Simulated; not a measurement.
According to plane-wave PAW LDA, Sc in the hcp (Mg type) structure (P6_3/mmc) relaxes to a = 3.230 Å, c = 4.985 Å. Sc has 12 nearest neighbours from 3.11 Å (anticuboctahedral).

Electronic character: metallic (no gap).

An equation-of-state fit gives a bulk modulus of 61.5 GPa. The relaxed-ion elastic constants in GPa are C11 = 111, C12 = 41.1, C13 = 34.5, C33 = 111, C44 = 34.2. The elastic constants imply a Debye temperature near 383 K.

Measured, for comparison: V (Å³/atom) 24.77 [static lattice; 0 K; as given in K. Lejaeghere, V. Van Speybroeck, G. Van Oost et al., Critical reviews in solid state and materials sciences (2013), arXiv:1204.2733] against 22.52; B₀ (GPa) 55.6 [static lattice; 0 K; sources disagree; as given in Vázquez-Parga, Fernández-Martínez, Viñes, J. Chem. Theory Comput. (2023), doi:10.1021/acs.jctc.3c00612] against 61.5; C11 (GPa) 99.0 [temperature not stated; as given in Michael J. Mehl, Dimitrios A. Papaconstantopoulos, Physical review. B, Condensed matter (1996), arXiv:mtrl-th/9602003] against 111. The calculation is for a static lattice.

The LDA relaxation kept the symmetry of its start. No spin polarisation was allowed. As this level gives no gap, shear constants depend on the k-mesh and smearing (Fermi–Dirac, 0.1 eV here). Axis ratios of metals converge slowly with the k-mesh, so a and c are less sure than the volume. On the denser mesh and wider smearing of the elastic run this cell carries a stress of 0.5 GPa.

Potentials: the later of the program's two PAW sets.
